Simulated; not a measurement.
**Equilibrium lattice constant a of some cubic elemental solids other than molecular ones**

Method: Hartree–Fock (plane waves, PAW). References are measured values corrected to a static lattice. The table is a random draw of 10 from 21 solids with such references.

Values in Å.

| solid | reference | Hartree–Fock | error (%) |
|---|---|---|---|
| diamond-structure Ge | 5.644 | 5.735 | +1.61 |
| fcc Ag | 4.062 | 4.466 | +9.95 |
| fcc Sr | 6.045¶ | 6.504 | +7.59 |
| diamond-structure Si | 5.421 | 5.506 | +1.57 |
| bcc Na | 4.214 | ? | ? |
| fcc Pt | 3.913 | 3.992 | +2.02 |
| bcc Mo | 3.141 | 3.181 | +1.27 |
| fcc Au | 4.062 | 4.332 | +6.65 |
| bcc V | 3.021 | 3.005 | -0.53 |
| bcc K | 5.212¶ | 5.791 | +11.1 |

Problem. Estimate the withheld Hartree–Fock value.

Solution. The errors of the other rows run from -0.53 % to +11.1 %, with a median of +2.02 %; carried to the reference 4.214 it gives 4.299 Å. The run gives 4.510 Å (+7.02 %), +4.91 % from the estimate; the row was drawn at random, and such an estimate is rough. Over these 10 solids the mean error is +4.83 %, the mean absolute error 4.93 % (median 4.33 %), and the worst case bcc K at +11.1 %; the value is above the reference in 9 of 10 cases. Over all 21, from unrounded values, the mean error is +6.27 % and the mean absolute error 6.33 % (median 6.00 %). In 6 of the solids not shown, the cell's volume is also over a tenth too large.

All these references are brought to a static lattice.

Spin–orbit coupling is left out, also for the solids with elements from indium on (fcc Pt, fcc Au); its size isn't shown.

¶ marks references of a special kind: fcc Sr, 6.045 Å (measured, low-temperature or extrapolated to 0 K; zero-point anharmonic expansion removed; as tabulated in Csonka et al. (2009), arXiv:0903.4037); bcc K, 5.212 Å (measured, low-temperature or extrapolated to 0 K; zero-point anharmonic expansion removed; as tabulated in Csonka et al. (2009), arXiv:0903.4037).

Exact exchange on metals is sensitive to the k mesh.

Differences are worked out from the printed values.

The cell's volume is over a tenth too large for fcc Ag, fcc Sr, bcc Na, fcc Au and bcc K: Hartree–Fock leaves out electron correlation, which adds to the binding of these metals. The program's density-functional and Hartree–Fock values are scalar-relativistic unless marked +SOC, with PAW data made under PBE.

The program's runs of these crystals have no spin polarisation. Meta-GGAs and exact exchange favour moments, which can bear on fcc Pt, bcc V.

Not in this set, of the elemental solids other than molecular ones with a reference value in our tables and a result at some level: 19 for a reference at room or unstated temperature; 8 for no value at Hartree–Fock (not run, a failed fit, an unstable or unbound cell, or a value held back for tests); 4 for a high-temperature or high-pressure phase. These can be a level's best or worst cases. At least 1 more with a reference value is held back for tests. Solids without a released value at any level aren't counted. Layered and molecular crystals are counted apart. The metals Ce to Yb are counted apart.

References as tabulated in Mejia-Rodriguez and Trickey (2018), arXiv:1807.09216; Csonka et al. (2009), arXiv:0903.4037.
